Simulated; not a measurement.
With plane-wave PAW PBEsol, V3Si in the A15 (Cr3Si type) structure (Pm-3n) relaxes to a = 4.649 Å. Its formation energy from the elements is -0.51 eV/atom, with no fitted shifts.

Electronic character: metallic (no gap). The magnetic state found is non-magnetic (starting moments vanished).

An equation-of-state fit gives a bulk modulus of 206 GPa. The relaxed-ion elastic constants in GPa are C11 = 318, C12 = 154, C44 = 83.4. The elastic constants imply a Debye temperature near 534 K. The highest mode at Γ lies at 356 cm⁻¹.

Measured, for comparison: a (Å) 4.724 [temperature not stated; as given in arXiv:2309.11055] against 4.649; B₀ (GPa) 171 [room temperature; 300 K; as given in Z. W. Lu, Barry M. Klein, Physical Review Letters (1997), arXiv:cond-mat/9704251] against 206; K_Hill (GPa) 171 [room temperature; 300 K; as given in Z. W. Lu, Barry M. Klein, Physical Review Letters (1997), arXiv:cond-mat/9704251] against 208. The calculation is for a static lattice.

The cell was relaxed with PBEsol under the symmetry of its start. The workflow began spin-polarised and lost its moments. As this level gives no gap, shear constants depend on the k-mesh and smearing (Fermi–Dirac, 0.1 eV here). As this level gives no gap, phonon frequencies hold no LO–TO term and depend on the k-mesh and smearing (Fermi–Dirac, 0.1 eV here). The references are the lowest solids computed at this level, not always the standard phases.

Potentials: the later of the program's two PAW sets.
